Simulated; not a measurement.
# CH (doublet): wave-function methods side by side at distance C1–H2 = 2.414 Å, cc-pVTZ

Aim: climb from Hartree-Fock through coupled cluster and multireference methods for CH (doublet) at one geometry and basis, and see what each rung misses.

Computed with an electronic-structure code, Gaussian basis. Level: cc-pVTZ, core rule «outside noble gas», up to 1 orbitals frozen.

To be run: UHF; CCSD(T) on ROHF; CCSD(T) on UHF; BCCD(T) on ROHF; CISD; CCSDT(Q) on ROHF; CCSDT(Q) on UHF; CASSCF and MRCISD+Q, 3 electrons in 3 orbitals; CASSCF and NEVPT2, 3 electrons in 3 orbitals; CASSCF and MRCISD+Q, 5 electrons in 5 orbitals; CASSCF and MRCISD+Q(relaxed), 5 electrons in 5 orbitals; CASSCF and NEVPT2, 5 electrons in 5 orbitals; Full CI.

16 further runs of the same task are left out: 1 for a known fault of the program, 10 that didn't finish, 5 set aside as unsound or not needed.

**1. The system**

The geometry derives from a PBE0/def2-TZVP stationary point (not a proven minimum). One bond is set to the value named and the two fragments are kept rigid.

2 atoms, charge 0, spin multiplicity 2.

Atoms are counted from 1 here; the program's logs count them from 0.

No contacts short enough for the rule that draws bonds.

In the tables R marks a restricted open-shell determinant and U an unrestricted one; 'pair' is the active space of 3 electrons in 3 orbitals; 'valence' is the active space of 5 electrons in 5 orbitals; energies count from the table's Hartree-Fock row.

**2. UHF**

Contents of in.yaml:

```yaml
crystal:
  periodic: [false, false, false]
  atoms:
    - {symbol: C, position_ang: [0.000000, 0.000000, 0.000000]}
    - {symbol: H, position_ang: [0.000000, 0.000000, 2.414000]}
basis:
  gaussian: {orbitals: cc-pVTZ}
magnetization: {spin_polarized: true, initial_magnetization: 1}
hamiltonian: {xc: hf}
output: {orbitals: {seedname: orbitals}}
```

On the command line:

```bash
dft run in.yaml --threads 1 --pin off --events-out ev --progress --plain --max-ram 2393MiB
```

The log of the run:

```text
Functional definition: HF
  name "HF"
  cite "Fock, Z. Phys. 61, 126 (1930) doi:10.1007/BF01340294"
  parent pbe
  exchange = exact_x
  correlation = 0
277 factors; their error is unknown
mean field evaluation 1: about -1035.0113 eV, gradient 1.2e1 eV
mean field evaluation 2: about -1036.3311 eV, gradient 8.3e0 eV
mean field evaluation 4: about -1037.2148 eV, gradient 3.1e0 eV
mean field evaluation 8: about -1037.2147 eV, gradient 3.1e0 eV
mean field evaluation 16: about -1039.2632 eV, gradient 4.1e-5 eV
mean field evaluation 32: about -1039.1086 eV, gradient 4.4e0 eV
mean field evaluation 64: about -1039.1834 eV, gradient 5.1e-2 eV
mean field evaluation 96: about -1038.6028 eV, gradient 2.8e-1 eV
mean field evaluation 128: about -1036.8947 eV, gradient 2.5e0 eV
mean field evaluation 160: about -1039.2632 eV, gradient 8.2e-6 eV
mean field -1039.26323714 eV, -38.1922195269 hartree, gradient 8.2e-6 eV, S^2 1.683351; 6 other end points of the search recorded, 0 dependent functions left out
reference -1039.26323714 eV, -38.1922195269 hartree; 4, 3 occupied and 40, 41 virtual orbitals, 277 factors
Total energy: -1039.26323714 eV, -38.1922195269 hartree
```

Wall time 0.33 s (1 thread of Arm Neoverse V1, shared host).

From the report: ⟨S²⟩ of the determinant 1.683 (pure doublet: 0.75). The determinant is far from a pure spin state, so its energy mixes those of several spin states (harmless only where they are near-degenerate, as at dissociation).

**3. CCSD(T) on ROHF**

Contents of in.yaml:

```yaml
crystal:
  periodic: [false, false, false]
  atoms:
    - {symbol: C, position_ang: [0.000000, 0.000000, 0.000000]}
    - {symbol: H, position_ang: [0.000000, 0.000000, 2.414000]}
basis:
  gaussian: {orbitals: cc-pVTZ}
magnetization: {spin_polarized: false, initial_magnetization: 1}
correlation: {method: ccsd_t, electrons: outside_noble_gas}
output: {forces: true}
```

The command is unchanged.

The log of the run, cut to the lines that bear on the results:

```text
Functional definition: HF
  name "HF"
  cite "Fock, Z. Phys. 61, 126 (1930) doi:10.1007/BF01340294"
  parent pbe
[...]
243 factors; integrals over basis functions are off by at most 1.9e-3 eV
[...]
mean field -1036.78633484 eV, -38.1011950464 hartree, gradient 1.1e-6 eV, S^2 0.750000; 9 other end points of the search recorded, 0 dependent functions left out
[...]
determinant -1036.78633484 eV, -38.1011950464 hartree, with singles and doubles -1040.10515127 eV, -38.2231593007 hartree
determinant -1036.66893999 eV, -38.0968808651 hartree, with singles and doubles -1041.62487076 eV, -38.2790079616 hartree
determinant -1036.62751586 eV, -38.0953585567 hartree, with singles and doubles -1039.96959039 eV, -38.2181775301 hartree
determinant -1036.78633484 eV, -38.1011950464 hartree, with singles and doubles -1040.07844257 eV, -38.2221777739 hartree
[...]
unrestricted determinant -1039.26325553 eV, -38.1922202028 hartree, S^2 1.6834
1 core orbitals not correlated: weight in the atoms' cores, before any rotation towards them, 1.000 or more for the frozen orbitals, at most 0.000 for the correlated occupied ones
reference -1036.66893999 eV, -38.0968808651 hartree; 3, 2 occupied and 40, 41 virtual orbitals, 243 factors
second order -3.36056053 eV of doubles, -0.08622440 eV of singles
cycle   1  -5.01609949 eV  change    5.4e-7 eV  update   1.1e-6
[...]
cycle   5  -5.01609809 eV  change    6.4e-7 eV  update   4.9e-7
perturbative correction -0.28982869 eV, -0.0106510081 hartree
WARN: these amplitudes may be one of several solutions (largest doubles amplitude 0.39, level shift 2.45 eV)
[...]
Total energy: -1041.97486677 eV, -38.2918700778 hartree
Atom 0 at     0.000000     0.000000     0.000000 Å, force    -0.000000     0.000000     0.923921 eV/Å
Atom 1 at     0.000000     0.000000     2.414000 Å, force     0.000000     0.000000    -0.923921 eV/Å
Dipole moment:    -0.000000    -0.000000    -0.065712 e Å
```

It took 3.8 s on 1 thread of Arm Neoverse V1, shared host.

From the report: correlation -5.3059 eV; T1 0.145; largest double amplitude 0.39. The report flags that the cluster equations may have other roots.

**4. CCSD(T) on UHF**

Edit in.yaml of step 3 so:

```diff
@@ -7,3 +7,3 @@
   gaussian: {orbitals: cc-pVTZ}
-magnetization: {spin_polarized: false, initial_magnetization: 1}
+magnetization: {spin_polarized: true, initial_magnetization: 1}
 correlation: {method: ccsd_t, electrons: outside_noble_gas}
```

The command is unchanged.

The log of the run, cut to the lines that bear on the results:

```text
Functional definition: HF
  name "HF"
  cite "Fock, Z. Phys. 61, 126 (1930) doi:10.1007/BF01340294"
  parent pbe
[...]
243 factors; integrals over basis functions are off by at most 1.9e-3 eV
[...]
mean field -1039.26325553 eV, -38.1922202028 hartree, gradient 2.8e-6 eV, S^2 1.683351; 19 other end points of the search recorded, 0 dependent functions left out
determinant -1039.26325553 eV, -38.1922202028 hartree, with singles and doubles -1041.82001628 eV, -38.2861794275 hartree
determinant -1039.18309219 eV, -38.1892742544 hartree, with singles and doubles -1041.65572624 eV, -38.2801418796 hartree
determinant -1038.70599415 eV, -38.1717412249 hartree, with singles and doubles -1041.40735124 eV, -38.2710142669 hartree
determinant -1038.61004840 eV, -38.1682152834 hartree, with singles and doubles -1041.21784892 eV, -38.2640501852 hartree
[...]
determinant -1036.78604253 eV, -38.1011843040 hartree, with singles and doubles -1041.59854665 eV, -38.2780405684 hartree
1 core orbitals not correlated: weight in the atoms' cores, before any rotation towards them, 1.000 or more for the frozen orbitals, at most 0.000 for the correlated occupied ones
reference -1039.26325553 eV, -38.1922202028 hartree; 3, 2 occupied and 40, 41 virtual orbitals, 243 factors
second order -1.89307662 eV of doubles, -0.00000000 eV of singles
cycle   1  -2.53790157 eV  change    1.4e-6 eV  update   2.2e-6
[...]
cycle   2  -2.53790114 eV  change    2.8e-8 eV  update   3.6e-8
perturbative correction -0.09327753 eV, -0.0034278859 hartree
[...]
Total energy: -1041.89443420 eV, -38.2889142354 hartree
Atom 0 at     0.000000     0.000000     0.000000 Å, force     0.000000     0.000000     0.854426 eV/Å
Atom 1 at     0.000000     0.000000     2.414000 Å, force     0.000000    -0.000000    -0.854426 eV/Å
Dipole moment:     0.000000    -0.000000    -0.048983 e Å
```

It took 5 s on 1 thread of Arm Neoverse V1, shared host.

From the report: ⟨S²⟩ of the determinant 1.683 (pure doublet: 0.75); correlation -2.6312 eV; T1 0.037; largest double amplitude 0.16. The determinant is far from a pure spin state, so its energy mixes those of several spin states (harmless only where they are near-degenerate, as at dissociation).

**5. BCCD(T) on ROHF**

Contents of in.yaml:

```yaml
crystal:
  periodic: [false, false, false]
  atoms:
    - {symbol: C, position_ang: [0.000000, 0.000000, 0.000000]}
    - {symbol: H, position_ang: [0.000000, 0.000000, 2.414000]}
basis:
  gaussian: {orbitals: cc-pVTZ}
magnetization: {spin_polarized: false, initial_magnetization: 1}
correlation: {method: bccd_t, electrons: outside_noble_gas}
```

Launched as before.

The log of the run, cut to the lines that bear on the results:

```text
Functional definition: HF
  name "HF"
  cite "Fock, Z. Phys. 61, 126 (1930) doi:10.1007/BF01340294"
  parent pbe
[...]
243 factors; integrals over basis functions are off by at most 1.9e-3 eV
[...]
mean field -1036.78633484 eV, -38.1011950464 hartree, gradient 1.1e-6 eV, S^2 0.750000; 9 other end points of the search recorded, 0 dependent functions left out
[...]
determinant -1036.78633484 eV, -38.1011950464 hartree, with singles and doubles -1040.10515127 eV, -38.2231593007 hartree
determinant -1036.66893999 eV, -38.0968808651 hartree, with singles and doubles -1041.62487076 eV, -38.2790079616 hartree
determinant -1036.62751586 eV, -38.0953585567 hartree, with singles and doubles -1039.96959039 eV, -38.2181775301 hartree
determinant -1036.78633484 eV, -38.1011950464 hartree, with singles and doubles -1040.07844257 eV, -38.2221777739 hartree
[...]
determinant -1036.08632059 eV, -38.0754699970 hartree, with singles and doubles -1041.54127124 eV, -38.2759357360 hartree
determinant -1036.08632059 eV, -38.0754699970 hartree, with singles and doubles -1041.68391600 eV, -38.2811778341 hartree
unrestricted determinant -1039.26325553 eV, -38.1922202028 hartree, S^2 1.6834
1 core orbitals not correlated: weight in the atoms' cores, before any rotation towards them, 1.000 or more for the frozen orbitals, at most 0.000 for the correlated occupied ones
reference -1036.66893999 eV, -38.0968808651 hartree; 3, 2 occupied and 40, 41 virtual orbitals, 243 factors
second order -3.36056053 eV of doubles, -0.08622440 eV of singles
cycle   1  -5.12800937 eV  change   -1.1e-1 eV  update   7.1e-2
[...]
cycle  21  -5.12752165 eV  change    6.6e-7 eV  update   7.3e-7
perturbative correction -0.10319042 eV, -0.0037921780 hartree
WARN: these amplitudes may be one of several solutions (largest doubles amplitude 0.17, level shift 2.45 eV)
Total energy: -1041.89965206 eV, -38.2891059883 hartree
```

Run time: 4 s. Hardware: 1 thread of Arm Neoverse V1, shared host.

From the report: correlation -5.2307 eV; largest double amplitude 0.17. The report flags that the cluster equations may have other roots.

**6. CISD**

Edit in.yaml of step 5 so:

```diff
@@ -8,2 +8,2 @@
 magnetization: {spin_polarized: false, initial_magnetization: 1}
-correlation: {method: bccd_t, electrons: outside_noble_gas}
+correlation: {active_space: {ras: {orbitals: [2, 1, 40], electrons: 5, max_holes: 2, max_particles: 2}, fixed_orbitals: true}}
```

The command is unchanged.

The log of the run:

```text
Functional definition: HF
  name "HF"
  cite "Fock, Z. Phys. 61, 126 (1930) doi:10.1007/BF01340294"
  parent pbe
  exchange = exact_x
  correlation = 0
243 factors; integrals over basis functions are off by at most 1.9e-3 eV
mean field evaluation 1: about -1034.7913 eV, gradient 1.5e1 eV
mean field evaluation 2: about -1034.7920 eV, gradient 1.5e1 eV
mean field evaluation 4: about -1036.2139 eV, gradient 7.4e0 eV
mean field evaluation 8: about -1036.6664 eV, gradient 4.8e-1 eV
mean field evaluation 16: about -1036.6689 eV, gradient 2.2e-6 eV
mean field evaluation 32: about -1036.7863 eV, gradient 5.3e-4 eV
mean field evaluation 64: about -1036.6275 eV, gradient 2.0e-3 eV
mean field evaluation 96: about -1036.5595 eV, gradient 2.6e0 eV
mean field -1036.78633484 eV, -38.1011950464 hartree, gradient 1.1e-6 eV, S^2 0.750000; 9 other end points of the search recorded, 0 dependent functions left out
reference -1036.78633484 eV, -38.1011950464 hartree; 4, 3 occupied and 40, 41 virtual orbitals, 243 factors
state -1040.63706380 eV, -38.2427067254 hartree
Total energy: -1040.63706380 eV, -38.2427067254 hartree
```

Wall time 0.96 s (1 thread of Arm Neoverse V1, shared host).

From the report: 4,953 determinants.

**7. CCSDT(Q) on ROHF**

Edit in.yaml of step 6 so:

```diff
@@ -8,2 +8,2 @@
 magnetization: {spin_polarized: false, initial_magnetization: 1}
-correlation: {active_space: {ras: {orbitals: [2, 1, 40], electrons: 5, max_holes: 2, max_particles: 2}, fixed_orbitals: true}}
+correlation: {method: ccsdt_q, electrons: outside_noble_gas}
```

The command is unchanged.

The log of the run, cut to the lines that bear on the results:

```text
Functional definition: HF
  name "HF"
  cite "Fock, Z. Phys. 61, 126 (1930) doi:10.1007/BF01340294"
  parent pbe
[...]
461 factors; integrals over basis functions are off by at most 9.7e-8 eV
[...]
mean field -1036.78633894 eV, -38.1011951969 hartree, gradient 9.0e-7 eV, S^2 0.750000; 9 other end points of the search recorded, 0 dependent functions left out
[...]
determinant -1036.78633894 eV, -38.1011951969 hartree, with singles and doubles -1040.10517340 eV, -38.2231601138 hartree
determinant -1036.66892850 eV, -38.0968804430 hartree, with singles and doubles -1041.62489784 eV, -38.2790089569 hartree
determinant -1036.62752780 eV, -38.0953589951 hartree, with singles and doubles -1039.96960637 eV, -38.2181781173 hartree
determinant -1036.78633894 eV, -38.1011951969 hartree, with singles and doubles -1040.07845865 eV, -38.2221783648 hartree
[...]
determinant -1036.08631527 eV, -38.0754698016 hartree, with singles and doubles -1041.54127975 eV, -38.2759360489 hartree
determinant -1036.08631527 eV, -38.0754698016 hartree, with singles and doubles -1041.68392523 eV, -38.2811781736 hartree
unrestricted determinant -1039.26325934 eV, -38.1922203428 hartree, S^2 1.6834
1 core orbitals not correlated: weight in the atoms' cores, before any rotation towards them, 1.000 or more for the frozen orbitals, at most 0.000 for the correlated occupied ones
reference -1036.66892850 eV, -38.0968804430 hartree; 3, 2 occupied and 40, 41 virtual orbitals, 461 factors
second order -3.36060036 eV of doubles, -0.08622447 eV of singles
cycle   1  -5.01611376 eV  change    3.1e-6 eV  update   5.2e-2
[...]
cycle  28  -5.32855943 eV  change    1.2e-7 eV  update   7.4e-8
perturbative correction -0.01392128 eV, -0.0005115975 hartree
WARN: these amplitudes may be one of several solutions (largest doubles amplitude 0.48, level shift 2.45 eV)
Total energy: -1042.01140921 eV, -38.2932129876 hartree
```

Run time: 28 s. Hardware: 1 thread of Arm Neoverse V1, shared host.

From the report: correlation -5.3425 eV; T1 0.095; largest double amplitude 0.48. The report flags that the cluster equations may have other roots.

**8. CCSDT(Q) on UHF**

Edit in.yaml of step 7 so:

```diff
@@ -7,3 +7,3 @@
   gaussian: {orbitals: cc-pVTZ}
-magnetization: {spin_polarized: false, initial_magnetization: 1}
+magnetization: {spin_polarized: true, initial_magnetization: 1}
 correlation: {method: ccsdt_q, electrons: outside_noble_gas}
```

Same command.

The log of the run, cut to the lines that bear on the results:

```text
Functional definition: HF
  name "HF"
  cite "Fock, Z. Phys. 61, 126 (1930) doi:10.1007/BF01340294"
  parent pbe
[...]
461 factors; integrals over basis functions are off by at most 9.7e-8 eV
[...]
mean field -1039.26325934 eV, -38.1922203428 hartree, gradient 2.4e-6 eV, S^2 1.683351; 19 other end points of the search recorded, 0 dependent functions left out
determinant -1039.26325934 eV, -38.1922203428 hartree, with singles and doubles -1041.82002448 eV, -38.2861797285 hartree
determinant -1039.18309684 eV, -38.1892744254 hartree, with singles and doubles -1041.65573927 eV, -38.2801423586 hartree
determinant -1038.70599831 eV, -38.1717413777 hartree, with singles and doubles -1041.40736169 eV, -38.2710146508 hartree
determinant -1038.61005344 eV, -38.1682154687 hartree, with singles and doubles -1041.21786135 eV, -38.2640506419 hartree
[...]
determinant -1039.26325934 eV, -38.1922203428 hartree, with singles and doubles -1041.80116203 eV, -38.2854865463 hartree
determinant -1039.18309684 eV, -38.1892744254 hartree, with singles and doubles -1041.60074906 eV, -38.2781215055 hartree
determinant -1038.70599831 eV, -38.1717413777 hartree, with singles and doubles -1041.45524874 eV, -38.2727744676 hartree
determinant -1036.78603114 eV, -38.1011838856 hartree, with singles and doubles -1041.59856097 eV, -38.2780410949 hartree
1 core orbitals not correlated: weight in the atoms' cores, before any rotation towards them, 1.000 or more for the frozen orbitals, at most 0.000 for the correlated occupied ones
reference -1039.26325934 eV, -38.1922203428 hartree; 3, 2 occupied and 40, 41 virtual orbitals, 461 factors
second order -1.89308627 eV of doubles, -0.00000000 eV of singles
cycle   1  -2.27101092 eV  change   -3.8e-1 eV  update   5.2e-2
[...]
cycle  33  -2.73628006 eV  change   -2.1e-7 eV  update   1.2e-7
perturbative correction -0.01178290 eV, -0.0004330136 hartree
Total energy: -1042.01132230 eV, -38.2932097940 hartree
```

Wall time 16 s (1 thread of Arm Neoverse V1, shared host).

From the report: ⟨S²⟩ of the determinant 1.683 (pure doublet: 0.75); correlation -2.7481 eV; T1 0.081; largest double amplitude 0.42. The determinant is far from a pure spin state, so its energy mixes those of several spin states (harmless only where they are near-degenerate, as at dissociation).

**9. CASSCF and MRCISD+Q, 3 electrons in 3 orbitals**

Contents of in.yaml:

```yaml
crystal:
  periodic: [false, false, false]
  atoms:
    - {symbol: C, position_ang: [0.000000, 0.000000, 0.000000]}
    - {symbol: H, position_ang: [0.000000, 0.000000, 2.414000]}
basis:
  gaussian: {orbitals: cc-pVTZ}
magnetization: {spin_polarized: false, initial_magnetization: 1}
correlation: {method: fic_mrcisd_q, electrons: outside_noble_gas, active_space: {window: {electrons: 3, orbitals: 3}}}
```

Same command.

The log of the run, cut to the lines that bear on the results:

```text
Functional definition: HF
  name "HF"
  cite "Fock, Z. Phys. 61, 126 (1930) doi:10.1007/BF01340294"
  parent pbe
[...]
243 factors; integrals over basis functions are off by at most 1.9e-3 eV
[...]
mean field -1036.78633484 eV, -38.1011950464 hartree, gradient 1.1e-6 eV, S^2 0.750000; 9 other end points of the search recorded, 0 dependent functions left out
reference -1036.78633484 eV, -38.1011950464 hartree; 4, 3 occupied and 40, 41 virtual orbitals, 243 factors
state -1039.33195525 eV, -38.1947448708 hartree
contracted CI cycle   1: correlation 0.00000000 eV, 0.0000000000 hartree, residual 1.36e1 eV
contracted CI cycle   2: correlation -2.45603735 eV, -0.0902577080 hartree, residual 2.46e0 eV
contracted CI cycle   3: correlation -2.55644869 eV, -0.0939477565 hartree, residual 7.48e-1 eV
contracted CI cycle   4: correlation -2.56638022 eV, -0.0943127334 hartree, residual 2.39e-1 eV
contracted CI cycle   5: correlation -2.56713688 eV, -0.0943405401 hartree, residual 6.35e-2 eV
contracted CI cycle   6: correlation -2.56719992 eV, -0.0943428568 hartree, residual 2.07e-2 eV
contracted CI cycle   7: correlation -2.56720842 eV, -0.0943431692 hartree, residual 1.04e-2 eV
contracted CI cycle   8: correlation -2.56721096 eV, -0.0943432625 hartree, residual 5.41e-3 eV
contracted CI cycle   9: correlation -2.56721149 eV, -0.0943432821 hartree, residual 2.29e-3 eV
contracted CI cycle  10: correlation -2.56721157 eV, -0.0943432852 hartree, residual 9.48e-4 eV
state -1039.33195525 eV, -38.1947448708 hartree; corrected -1042.04334114 eV, -38.2943864647 hartree
Total energy: -1042.04334114 eV, -38.2943864647 hartree
```

Wall time 0.78 s (1 thread of Arm Neoverse V1, shared host).

From the report: 5 determinants; active occupations 1.45, 1.00, 0.55.

**10. CASSCF and NEVPT2, 3 electrons in 3 orbitals**

Edit in.yaml of step 9 so:

```diff
@@ -8,2 +8,2 @@
 magnetization: {spin_polarized: false, initial_magnetization: 1}
-correlation: {method: fic_mrcisd_q, electrons: outside_noble_gas, active_space: {window: {electrons: 3, orbitals: 3}}}
+correlation: {method: sc_nevpt2, electrons: outside_noble_gas, active_space: {window: {electrons: 3, orbitals: 3}}}
```

The command is unchanged.

The log of the run, cut to the lines that bear on the results:

```text
Functional definition: HF
  name "HF"
  cite "Fock, Z. Phys. 61, 126 (1930) doi:10.1007/BF01340294"
  parent pbe
[...]
243 factors; integrals over basis functions are off by at most 1.9e-3 eV
[...]
mean field -1036.78633484 eV, -38.1011950464 hartree, gradient 1.1e-6 eV, S^2 0.750000; 9 other end points of the search recorded, 0 dependent functions left out
reference -1036.78633484 eV, -38.1011950464 hartree; 4, 3 occupied and 40, 41 virtual orbitals, 243 factors
state -1039.33195525 eV, -38.1947448708 hartree
state -1039.33195525 eV, -38.1947448708 hartree; corrected -1041.38530734 eV, -38.2702041683 hartree
Total energy: -1041.38530734 eV, -38.2702041683 hartree
```

Run time: 0.54 s. Hardware: 1 thread of Arm Neoverse V1, shared host.

From the report: 5 determinants; active occupations 1.45, 1.00, 0.55.

(Part 1 of 2 ends here.)
